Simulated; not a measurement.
Q: Ge (diamond, space group No. 227) is relaxed with PBE in a plane-wave PAW code. What lattice parameters of the conventional cell result?

A: a = 5.761 Å.

Q: Is it a metal or does it have a gap at this level?

A: No gap at this level.

Measured, for comparison: gap (eV) 0.79 [static lattice; as given in Anna Miglio, Véronique Brousseau-Couture, Emile Godbout et al., npj Computational Materials (2020), arXiv:2011.12765] against 0.00 (no spin–orbit coupling); a (Å) 5.644 [static lattice; 0 K; as given in Daniel Mejia-Rodriguez, S. B. Trickey, Physical review. B. (2018), arXiv:1807.09216] against 5.761. The calculation is for a static lattice.

Space group Fd-3m (diamond). The PBE relaxation kept the symmetry of its start. Scalar-relativistic: spin–orbit coupling is off unless named, which matters more the heavier the elements.

Potentials: the later of the program's two PAW sets.
